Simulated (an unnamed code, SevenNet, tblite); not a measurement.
# How well does each level of theory give the elastic constant C12 of zinc-blende BAs?

Reference value: 79.5 GPa (measured, room temperature, not corrected to a static lattice, our sources range from 76.0 to 79.5; as tabulated in Kang et al. (2019), arXiv:1911.11281).

**Question.** What do GFN1-xTB, SevenNet-0, LDA, BLYP, PBE, PBEsol, RPBE, PBE-D3(BJ), r²SCAN, HSE06, r²SCANh, Hartree–Fock give, and how far is each from the reference?

**Answer.** 
```tsv
level (code)	value (GPa)	cell (Å³/atom)	difference (%)
GFN1-xTB (tblite)	88.4	13.09	+11.2
SevenNet-0	99.5	13.96	+25
LDA (unnamed code)	75.8	13.25	-4.7
BLYP (unnamed code)	49.8	14.45	-37
PBE (unnamed code)	63.6	13.90	-20.0
PBEsol (unnamed code)	71.8	13.55	-9.7
RPBE (unnamed code)	58.1	14.18	-27
PBE-D3(BJ) (unnamed code)	70.2	13.52	-11.7
r²SCAN (unnamed code)	66.6	13.68	-16.2
HSE06 (unnamed code)	70.7	13.58	-11.1
r²SCANh (unnamed code)	68.7	13.60	-13.6
Hartree–Fock (unnamed code)	60.6	14.06	-24
```

The reference is not for a static lattice or low temperature, so close values are not ranked against it. Off by more than 25 %, or 35 % on the side where a correction would as a rule narrow the miss (bounds picked here): BLYP (-37 %), RPBE (-27 %).

The measured value isn't corrected to a static lattice, so vibrations enter the comparison.  GFN1-xTB: the method was fitted mainly to molecules. GFN1-xTB: the run uses a supercell at the zone centre in place of a k mesh. PBE-D3(BJ): the dispersion coefficients are held fixed in the derivatives. Each level is taken at its own relaxed cell. Cutoffs and k meshes differ between the levels. The unnamed code's density-functional and Hartree–Fock values are scalar-relativistic unless marked +SOC, with PAW data made under PBE.

Machine-learned potentials (SevenNet-0) are trained on DFT data: a solid inside that data is no test of them.

Differences are worked out from the printed values.

The unnamed code is a first-principles code.
